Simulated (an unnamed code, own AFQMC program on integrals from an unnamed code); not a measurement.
**SiNH3 (singlet): quantum Monte Carlo beside coupled cluster at distance Si1–N2 = 1.707 Å, cc-pVDZ**

Aim: compute SiNH3 (singlet) with auxiliary-field quantum Monte Carlo on the same integrals as coupled cluster, and set the energies side by side.

Computed with the unnamed code, Gaussian basis, and an in-house AFQMC program on its integrals; all values are calculated. Level: cc-pVDZ, frozen cores.

The runs, in order: PBE (unrestricted); r2SCAN (unrestricted); PBE0 (unrestricted); B3LYP (unrestricted); wB97M-V (unrestricted); B2PLYP (unrestricted); CCSD(T) on RHF; CCSDT(Q) on RHF; Phaseless AFQMC, CISD trial on RHF; Phaseless AFQMC, single-determinant trial on RHF; Free-projection AFQMC, CISD trial on RHF; UHF.

2 further runs of the same task are left out: 2 that didn't finish.

**1. What is computed**

The geometry derives from a PBE0/def2-TZVP stationary point (not a proven minimum). One bond is set to the value named and the two fragments are kept rigid.

5 atoms, charge 0, spin multiplicity 1.

Atoms are counted from 1 here; the program's logs count them from 0.

Bond lengths: Si1–N2 1.707 Å, Si1–H3 1.532 Å, N2–H4 1.008 Å, N2–H5 1.008 Å. Angles: N2–Si1–H3 94.1°, Si1–N2–H4 126.3°, Si1–N2–H5 121.7°, H4–N2–H5 112.0°.

**2. PBE (unrestricted)**

Contents of in.yaml:

```yaml
crystal:
  periodic: [false, false, false]
  atoms:
    - {symbol: Si, position_ang: [0.000000, -0.081122, 0.624572]}
    - {symbol: N, position_ang: [0.000000, 0.049408, -1.077458]}
    - {symbol: H, position_ang: [0.000000, 1.434266, 0.850543]}
    - {symbol: H, position_ang: [0.000000, 0.905200, -1.610089]}
    - {symbol: H, position_ang: [0.000000, -0.765663, -1.670950]}
basis:
  gaussian: {orbitals: cc-pVDZ}
magnetization: {spin_polarized: true, initial_magnetization: 0}
hamiltonian: {xc: {name: PBE}}
output: {orbitals: {seedname: orbitals}}
```

On the command line:

```
> dft run in.yaml --threads 1 --pin off --events-out ev --progress --plain --max-ram 1382MiB
```

Log:

```text
Functional definition: PBE
  name "PBE"
  cite "Perdew, Burke & Ernzerhof, Phys. Rev. Lett. 77, 3865 (1996) doi:10.1103/PhysRevLett.77.3865"
  parent pbe
  parameter kappa = 0.804
  parameter beta = 0.06672455060314922
  exchange = pbe_x(kappa = kappa, mu = beta*pi^2/3)
  correlation = pbe_c(beta = beta)
610 factors; their error is unknown
mean field evaluation 1: about -9402.2415 eV, gradient 4.3e1 eV
mean field evaluation 2: about -9358.7906 eV, gradient 8.8e1 eV
mean field evaluation 4: about -9409.6419 eV, gradient 4.4e0 eV
mean field evaluation 8: about -9409.8062 eV, gradient 9.1e-2 eV
mean field evaluation 16: about -9409.8062 eV, gradient 3.7e-5 eV
mean field -9409.80620696 eV, -345.8039999101 hartree, gradient 3.7e-5 eV, S^2 0.000000; 0 other end points of the search recorded, 0 dependent functions left out
reference -9409.80623629 eV, -345.8040009879 hartree; 12, 12 occupied and 35, 35 virtual orbitals, 610 factors
Total energy: -9409.80623629 eV, -345.8040009879 hartree
```

It took 0.93 s on 1 thread of Arm Neoverse V2, shared host.

From the report: ⟨S²⟩ of the determinant 0.000 (pure singlet: 0.00).

**3. r2SCAN (unrestricted)**

in.yaml, as its differences from that of step 2:

```diff
@@ -11,3 +11,2 @@
 magnetization: {spin_polarized: true, initial_magnetization: 0}
-hamiltonian: {xc: {name: PBE}}
-output: {orbitals: {seedname: orbitals}}
+hamiltonian: {xc: {name: r2SCAN}}
```

The command is unchanged.

Log:

```text
Functional definition: r2SCAN
  name "r2SCAN"
  cite "Furness, Kaplan, Ning, Perdew & Sun, J. Phys. Chem. Lett. 11, 8208 (2020) doi:10.1021/acs.jpclett.0c02405"
  cite "Furness, Kaplan, Ning, Perdew & Sun, J. Phys. Chem. Lett. 11, 9248 (2020) doi:10.1021/acs.jpclett.0c03077"
  parent r2scan
  parameter k0 = 0.174
  parameter k1 = 0.065
  parameter a1 = 4.9479
  exchange = r2scan_x(k0 = k0, k1 = k1, a1 = a1)
  correlation = r2scan_c
610 factors; their error is unknown
mean field evaluation 1: about -9407.9505 eV, gradient 3.9e1 eV
mean field evaluation 2: about -9376.2257 eV, gradient 7.7e1 eV
mean field evaluation 4: about -9414.0604 eV, gradient 2.7e0 eV
mean field evaluation 8: about -9414.1230 eV, gradient 2.9e-2 eV
mean field evaluation 16: about -9412.9406 eV, gradient 4.9e0 eV
mean field -9414.10787071 eV, -345.9620831371 hartree, gradient 3.5e-5 eV, S^2 0.000000; 1 other end points of the search recorded, 0 dependent functions left out
reference -9414.10787966 eV, -345.9620834660 hartree; 12, 12 occupied and 35, 35 virtual orbitals, 610 factors
Total energy: -9414.10787966 eV, -345.9620834660 hartree
```

It took 2.7 s on 1 thread of Arm Neoverse V2, shared host.

From the report: ⟨S²⟩ of the determinant 0.000 (pure singlet: 0.00).

**4. PBE0 (unrestricted)**

in.yaml, as its differences from that of step 3:

```diff
@@ -11,2 +11,3 @@
 magnetization: {spin_polarized: true, initial_magnetization: 0}
-hamiltonian: {xc: {name: r2SCAN}}
+hamiltonian: {xc: {name: PBE0}}
+output: {orbitals: {seedname: orbitals}}
```

Same command.

Log:

```text
Functional definition: PBE0
  name "PBE0"
  cite "Adamo & Barone, J. Chem. Phys. 110, 6158 (1999) doi:10.1063/1.478522"
  cite "Perdew, Burke & Ernzerhof, Phys. Rev. Lett. 77, 3865 (1996) doi:10.1103/PhysRevLett.77.3865"
  parent pbe
  parameter a = 0.25
  parameter kappa = 0.804
  parameter beta = 0.06672455060314922
  exchange = (1 - a)*pbe_x(kappa = kappa, mu = beta*pi^2/3) + a*exact_x
  correlation = pbe_c(beta = beta)
450 factors; integrals over basis functions are off by at most 1.4e-3 eV
mean field evaluation 1: about -9405.7369 eV, gradient 3.5e1 eV
mean field evaluation 2: about -9391.0395 eV, gradient 6.1e1 eV
mean field evaluation 4: about -9410.5666 eV, gradient 1.2e0 eV
mean field evaluation 8: about -9410.6714 eV, gradient 1.0e-2 eV
mean field evaluation 16: about -9409.4191 eV, gradient 4.7e0 eV
mean field -9410.67139858 eV, -345.8357951155 hartree, gradient 4.6e-5 eV, S^2 0.000000; 1 other end points of the search recorded, 0 dependent functions left out
reference -9410.67142018 eV, -345.8357959095 hartree; 12, 12 occupied and 35, 35 virtual orbitals, 450 factors
Total energy: -9410.67142018 eV, -345.8357959095 hartree
```

It took 1.3 s on 1 thread of Arm Neoverse V2, shared host.

From the report: ⟨S²⟩ of the determinant 0.000 (pure singlet: 0.00).

**5. B3LYP (unrestricted)**

in.yaml, as its differences from that of step 4:

```diff
@@ -11,3 +11,2 @@
 magnetization: {spin_polarized: true, initial_magnetization: 0}
-hamiltonian: {xc: {name: PBE0}}
-output: {orbitals: {seedname: orbitals}}
+hamiltonian: {xc: {name: B3LYP}}
```

The command is unchanged.

Log, cut to the lines that bear on the results:

```text
Functional definition: B3LYP
  name "B3LYP"
  cite "Stephens, Devlin, Chabalowski & Frisch, J. Phys. Chem. 98, 11623 (1994) doi:10.1021/j100096a001"
  cite "Becke, Phys. Rev. A 38, 3098 (1988) doi:10.1103/PhysRevA.38.3098"
  cite "Lee, Yang & Parr, Phys. Rev. B 37, 785 (1988) doi:10.1103/PhysRevB.37.785"
  cite "Vosko, Wilk & Nusair, Can. J. Phys. 58, 1200 (1980) doi:10.1139/p80-159"
[...]
450 factors; integrals over basis functions are off by at most 1.4e-3 eV
[...]
mean field -9416.42467584 eV, -346.0472241554 hartree, gradient 6.7e-5 eV, S^2 0.000000; 0 other end points of the search recorded, 0 dependent functions left out
reference -9416.42487672 eV, -346.0472315375 hartree; 12, 12 occupied and 35, 35 virtual orbitals, 450 factors
Total energy: -9416.42487672 eV, -346.0472315375 hartree
```

It took 1.2 s on 1 thread of Arm Neoverse V2, shared host.

From the report: ⟨S²⟩ of the determinant 0.000 (pure singlet: 0.00).

**6. wB97M-V (unrestricted)**

in.yaml, as its differences from that of step 5:

```diff
@@ -11,2 +11,3 @@
 magnetization: {spin_polarized: true, initial_magnetization: 0}
-hamiltonian: {xc: {name: B3LYP}}
+hamiltonian: {xc: {name: wB97M-V}}
+output: {orbitals: {seedname: orbitals}}
```

The command is unchanged.

Log, cut to the lines that bear on the results:

```text
Functional definition: wB97M-V
  name "wB97M-V"
  cite "Mardirossian & Head-Gordon, J. Chem. Phys. 144, 214110 (2016) doi:10.1063/1.4952647"
  cite "Becke, J. Chem. Phys. 107, 8554 (1997) doi:10.1063/1.475007"
  cite "Vydrov & Van Voorhis, J. Chem. Phys. 133, 244103 (2010) doi:10.1063/1.3521275"
  # Of w^i u^j: cxij and so on, Table III.
[...]
  gx(w, u) = 1 - cx + cx01*u + cx10*w
  gss(w, u) = css00 + css04*u^4 + css10*w + css20*w^2 + css43*w^4*u^3
  gos(w, u) = cos00 + cos10*w + (cos20 + cos21*u)*w^2 + (cos60 + cos61*u)*w^6
[...]
      + integral(e_c_pw_mod_opposite_spin*gos(b97_w_opposite, b97_u_opposite)) + vv10(b, c)
450 factors; integrals over basis functions are off by at most 1.4e-3 eV
153 factors; integrals over basis functions are off by at most 8.7e-6 eV
[...]
mean field -9414.60122618 eV, -345.9802136163 hartree, gradient 3.3e-5 eV, S^2 0.000000; 0 other end points of the search recorded, 0 dependent functions left out
reference -9414.60125787 eV, -345.9802147808 hartree; 12, 12 occupied and 35, 35 virtual orbitals, 450 factors
Total energy: -9414.60125787 eV, -345.9802147808 hartree
```

Run time: 5 s. Hardware: 1 thread of Arm Neoverse V2, shared host.

From the report: ⟨S²⟩ of the determinant 0.000 (pure singlet: 0.00).

**7. B2PLYP (unrestricted)**

in.yaml, as its differences from that of step 6:

```diff
@@ -11,3 +11,3 @@
 magnetization: {spin_polarized: true, initial_magnetization: 0}
-hamiltonian: {xc: {name: wB97M-V}}
-output: {orbitals: {seedname: orbitals}}
+hamiltonian: {xc: {name: B2PLYP}}
+correlation: {electrons: outside_noble_gas}
```

Launched as before.

Log, cut to the lines that bear on the results:

```text
Functional definition: B2PLYP
  name "B2PLYP"
  cite "Grimme, J. Chem. Phys. 124, 034108 (2006) doi:10.1063/1.2148954"
  cite "Becke, Phys. Rev. A 38, 3098 (1988) doi:10.1103/PhysRevA.38.3098"
  cite "Lee, Yang & Parr, Phys. Rev. B 37, 785 (1988) doi:10.1103/PhysRevB.37.785"
[...]
450 factors; integrals over basis functions are off by at most 1.4e-3 eV
[...]
mean field -9408.42100884 eV, -345.7530948181 hartree, gradient 3.0e-6 eV, S^2 0.000000; 2 other end points of the search recorded, 0 dependent functions left out
6 core orbitals not correlated: weight in the atoms' cores, before any rotation towards them, 1.000 or more for the frozen orbitals, at most 0.000 for the correlated occupied ones
reference -9408.42113497 eV, -345.7530994531 hartree; 6, 6 occupied and 35, 35 virtual orbitals, 450 factors
second order -8.82758454 eV of doubles, -0.00000000 eV of singles
Total energy: -9410.80458279 eV, -345.8406895452 hartree
```

Run time: 1.6 s. Hardware: 1 thread of Arm Neoverse V2, shared host.

From the report: ⟨S²⟩ of the determinant 0.000 (pure singlet: 0.00).

**8. CCSD(T) on RHF**

in.yaml, as its differences from that of step 7:

```diff
@@ -10,4 +10,3 @@
   gaussian: {orbitals: cc-pVDZ}
-magnetization: {spin_polarized: true, initial_magnetization: 0}
-hamiltonian: {xc: {name: B2PLYP}}
-correlation: {electrons: outside_noble_gas}
+magnetization: {spin_polarized: false}
+correlation: {method: ccsd_t, electrons: outside_noble_gas, hamiltonian_folder: ham}
```

Launched as before.

Log, cut to the lines that bear on the results:

```text
Functional definition: HF
  name "HF"
  cite "Fock, Z. Phys. 61, 126 (1930) doi:10.1007/BF01340294"
  parent pbe
[...]
450 factors; integrals over basis functions are off by at most 1.4e-3 eV
[...]
mean field -9390.90969028 eV, -345.1095657304 hartree, gradient 1.4e-6 eV, S^2 0.000000; 0 other end points of the search recorded, 0 dependent functions left out
6 core orbitals not correlated: weight in the atoms' cores, before any rotation towards them, 1.000 or more for the frozen orbitals, at most 0.000 for the correlated occupied ones
reference -9390.90969028 eV, -345.1095657304 hartree; 6, 6 occupied and 35, 35 virtual orbitals, 450 factors
second order -7.10315550 eV of doubles, -0.00000000 eV of singles
cycle   1  -7.58339889 eV  change   -4.8e-1 eV  update   8.0e-2
[...]
cycle  10  -7.91486081 eV  change    5.8e-7 eV  update   4.6e-6
perturbative correction -0.22076772 eV, -0.0081130643 hartree
Total energy: -9399.04531881 eV, -345.4085445645 hartree
```

Wall time 0.45 s (1 thread of Arm Neoverse V2, shared host).

From the report: correlation -8.1356 eV; T1 0.018; largest double amplitude 0.08.

This run also writes the integrals to the folder ham.

(Part 1 of 2 ends here.)
